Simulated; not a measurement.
# BN (triplet): inputs that go wrong

5 inputs are run for BN (triplet) as typed; the log has to tell whether the result can be used and what must change.

Computed with an electronic-structure code, Gaussian basis. Level: the settings change from run to run.

15 further runs of the same task are left out: 5 that didn't finish, 10 set aside as unsound or not needed. Runs told in other sessions of the task aren't counted.

### 1 What is computed

The geometry is a PBE0/def2-TZVP stationary point (not a proven minimum).

2 atoms, charge 0, spin multiplicity 3.

Atoms are counted from 1 here; the program's logs count them from 0.

Bond lengths: B1–N2 1.315 Å.

### 2 Attempt 1

Contents of in.yaml:

```yaml
crystal:
  periodic: [false, false, false]
  atoms:
    - {symbol: B, position_ang: [0.000000, 0.000000, 0.000000]}
    - {symbol: N, position_ang: [0.000000, 0.000000, 1.315453]}
basis:
  gaussian: {orbitals: cc-pVDZ}
magnetization: {spin_polarized: false, initial_magnetization: 2}
correlation: {method: sc_nevpt2, electrons: outside_noble_gas, active_space: {window: {electrons: 4, orbitals: 3}}}
accuracy: high
output: {forces: true}
```

The run is started by

```console
$ dft run in.yaml --threads 1 --pin off --events-out ev --progress --plain --max-ram 2393MiB
```

The program printed:

```text
Functional definition: HF
  name "HF"
  cite "Fock, Z. Phys. 61, 126 (1930) doi:10.1007/BF01340294"
  parent pbe
  exchange = exact_x
  correlation = 0
536 factors; integrals over basis functions are off by at most 2.9e-9 eV
mean field evaluation 1: about -2147.9635 eV, gradient 1.6e1 eV
mean field evaluation 2: about -2147.9655 eV, gradient 1.6e1 eV
mean field evaluation 4: about -2149.1941 eV, gradient 4.5e0 eV
mean field evaluation 8: about -2149.5118 eV, gradient 1.2e-1 eV
mean field evaluation 16: about -2145.7175 eV, gradient 2.5e1 eV
mean field evaluation 32: about -2149.5125 eV, gradient 8.6e-2 eV
mean field evaluation 64: about -2147.9012 eV, gradient 1.3e0 eV
mean field -2149.51185524 eV, -78.9931036887 hartree, gradient 2.1e-8 eV, S^2 2.000000; 7 other end points of the search recorded, 0 dependent functions left out
reference -2149.51185524 eV, -78.9931036887 hartree; 7, 5 occupied and 21, 23 virtual orbitals, 536 factors
state -2149.51185524 eV, -78.9931036887 hartree
state -2149.51185524 eV, -78.9931036887 hartree; corrected -2154.24695241 eV, -79.1671153001 hartree
state -2148.56631796 eV, -78.9583558343 hartree
state -2148.56631796 eV, -78.9583558343 hartree; corrected -2152.40988200 eV, -79.0996042077 hartree
state -2149.51185524 eV, -78.9931036887 hartree; corrected -2154.24695241 eV, -79.1671153001 hartree
WARN: 1 active orbitals are nearly empty or full. The corrections depend on them more than the energy does, and are more stable in an active space without them
the calculation of the forces begins
Error: an active orbital is full or empty, and SC-NEVPT2 has no forces then: leave it out of the active space
```

Run time: 0.57 s. Hardware: 1 thread of AMD EPYC 7B13, shared host.

**Diagnosis.** The run stopped with an error. It says: «an active orbital is full or empty, and SC-NEVPT2 has no forces then: leave it out of the active space». Cure: drop the forces, or choose an active space whose orbitals are all partly filled.

### 3 Attempt 2

Contents of in.yaml:

```yaml
crystal:
  periodic: [false, false, false]
  atoms:
    - {symbol: B, position_ang: [0.000000, 0.000000, 0.000000]}
    - {symbol: N, position_ang: [0.000000, 0.000000, 1.315453]}
basis:
  gaussian: {orbitals: "6-31G*"}
magnetization: {spin_polarized: false, initial_magnetization: 2}
correlation: {method: fic_mrcisd_q, electrons: valence, active_space: {window: {electrons: 2, orbitals: 1}}}
```

Launched as before.

The program printed:

```text
Functional definition: HF
  name "HF"
  cite "Fock, Z. Phys. 61, 126 (1930) doi:10.1007/BF01340294"
  parent pbe
  exchange = exact_x
  correlation = 0
279 factors; integrals over basis functions are off by at most 7.7e-4 eV
mean field evaluation 1: about -2147.6607 eV, gradient 1.8e1 eV
mean field evaluation 2: about -2147.6628 eV, gradient 1.8e1 eV
mean field evaluation 4: about -2148.9971 eV, gradient 4.6e0 eV
mean field evaluation 8: about -2149.3039 eV, gradient 1.0e-1 eV
mean field evaluation 16: about -2148.2628 eV, gradient 1.4e-1 eV
mean field evaluation 32: about -2149.3043 eV, gradient 8.0e-4 eV
mean field evaluation 64: about -2148.2613 eV, gradient 3.5e-2 eV
mean field -2149.30431372 eV, -78.9854766783 hartree, gradient 1.0e-6 eV, S^2 2.000000; 7 other end points of the search recorded, 0 dependent functions left out
reference -2149.30431372 eV, -78.9854766783 hartree; 7, 5 occupied and 23, 25 virtual orbitals, 279 factors
Error: 2 electrons in 1 orbitals form no window around the highest filled level of the reference
```

Wall time 0.24 s (1 thread of AMD EPYC 7B13, shared host).

What is wrong: The run stopped with an error. The active window can't be built from these electrons and orbitals. Cure: choose counts that fit the spin, the electrons and the basis.

### 4 Attempt 3

Contents of in.yaml:

```yaml
crystal:
  periodic: [false, false, false]
  atoms:
    - {symbol: B, position_ang: [0.000000, 0.000000, 0.000000]}
    - {symbol: N, position_ang: [0.000000, 0.000000, 1.315453]}
basis:
  gaussian: {orbitals: STO-3G}
magnetization: {spin_polarized: false, initial_magnetization: 2}
correlation: {method: ccsd(t), electrons: outside_noble_gas}
```

Same command.

The program printed:

```text
Error: YAML parse error: error: line 9 column 23: unknown variant `ccsd(t)`, expected one of mp2, rpa, ccsd, ccsd_t, bccd, bccd_t, ccsdt, ccsdt_q, ccsdt_q_b, ccsdtq, fci, sc_nevpt2, fic_nevpt4_sd, fic_mrcisd_q, fic_mrcisd_q_relaxed
 --> <input>:9:23
  |
7 |   gaussian: {orbitals: STO-3G}
8 | magnetization: {spin_polarized: false, initial_magnetization: 2}
9 | correlation: {method: ccsd(t), electrons: outside_noble_gas}
  |                       ^ unknown variant `ccsd(t)`, expected one of mp2, rpa, ccsd, ccsd_t, bccd, bccd_t, ccsdt, ccsdt_q, ccsdt_q_b, ccsdtq, fci, sc_nevpt2, fic_nevpt4_sd, fic_mrcisd_q, fic_mrcisd_q_relaxed
```

Run time: 0.03 s. Hardware: 1 thread of AMD EPYC 7B13, shared host.

Diagnosis: The run was refused. The method's name isn't one that the program knows. To mend it, name one from the list in the message.

### 5 Attempt 4

Contents of in.yaml:

```yaml
crystal:
  periodic: [false, false, false]
  atoms:
    - {symbol: B, position_ang: [0.050000, 0.300000, 1.615453]}
    - {symbol: N, position_ang: [0.000000, 0.000000, 1.315453]}
basis:
  gaussian: {orbitals: def2-SVP}
magnetization: {spin_polarized: false, initial_magnetization: 2}
hamiltonian: {xc: {name: B3LYP}}
correlation: {method: bccd_t, electrons: all, diis_vectors: 1}
scf: {omitted_lower_state_checks: [cluster_reference]}
```

Same command.

The program printed, shortened:

```text
Functional definition: B3LYP
  name "B3LYP"
  cite "Stephens, Devlin, Chabalowski & Frisch, J. Phys. Chem. 98, 11623 (1994) doi:10.1021/j100096a001"
  cite "Becke, Phys. Rev. A 38, 3098 (1988) doi:10.1103/PhysRevA.38.3098"
  cite "Lee, Yang & Parr, Phys. Rev. B 37, 785 (1988) doi:10.1103/PhysRevB.37.785"
  cite "Vosko, Wilk & Nusair, Can. J. Phys. 58, 1200 (1980) doi:10.1139/p80-159"
[...]
285 factors; integrals over basis functions are off by at most 5.8e-4 eV
[...]
a density is far from that of the atoms, so the factors are made again for it
310 factors; integrals over basis functions are off by at most 5.7e-4 eV
[...]
mean field -1970.28014414 eV, -72.4064597933 hartree, gradient 2.1e-6 eV, S^2 2.000000; 9 other end points of the search recorded, 0 dependent functions left out
reference -1958.55161356 eV, -71.9754442445 hartree; 7, 5 occupied and 21, 23 virtual orbitals, 310 factors
second order -3.69519133 eV of doubles, -0.15595960 eV of singles
cycle   1  -4.14133623 eV  change   -2.9e-1 eV  update   2.6e-2
[...]
cycle  10  -4.21682960 eV  change   -3.3e-6 eV  update   7.5e-6
perturbative correction -0.05451536 eV, -0.0020034024 hartree
Total energy: -1962.82295852 eV, -72.1324132765 hartree
Checks for a lower state left out: cluster_reference
```

It took 3.6 s on 1 thread of AMD EPYC 7B13, shared host.

**Diagnosis.** The run converged, which proves nothing about the input. One atom lies on top of another. The shortest distance is 0.43 Å, against 1.32 Å in the geometry of step 1. Its energy belongs to another geometry. Fix: restore its position.

(Continued in part 2 of 2.)
